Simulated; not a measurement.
2H WSe2 was calculated with PBE0 (PAW).

Run with plane-wave cutoff 500 eV, 12×12×2 k mesh (along the axes of the cell as run), gaussian smearing 0.02 eV, no spin polarisation, scalar-relativistic PAW data made under PBE.

Cell (relaxed with r²SCAN):

Space group P6₃/mmc (No. 194); a = b = 3.3152 Å, c = 13.7239 Å, α = β = 90.00°, γ = 120.00°

```
atom  site  symmetry       x       y       z
----  ----  --------  ------  ------  ------
W       2c      -6m2  0.3333  0.6667  0.2500
Se      4f       3m.  0.6667  0.3333  0.1289
```

Problem. Predict the band gap.

Solution. 
* **band gap**: 2.40 eV (on the SCF k mesh)

Measured, for comparison: band gap 1.2 eV (room temperature, not corrected to a static lattice, bulk 2H; as tabulated in Bastos et al. (2019), arXiv:1903.08112).

Note: the cell comes from a level without a dispersion term, which matters for the spacing of layers, chains or molecules; cell and atoms aren't relaxed at this level (largest force component 0.21 eV/Å, pressure -2.0 GPa); the cell has widely spaced layers and the level no dispersion term, so their spacing and the moduli can rest on weak binding.

Spin–orbit coupling is not included.

Cost on a shared machine: very roughly 16 core-minutes.
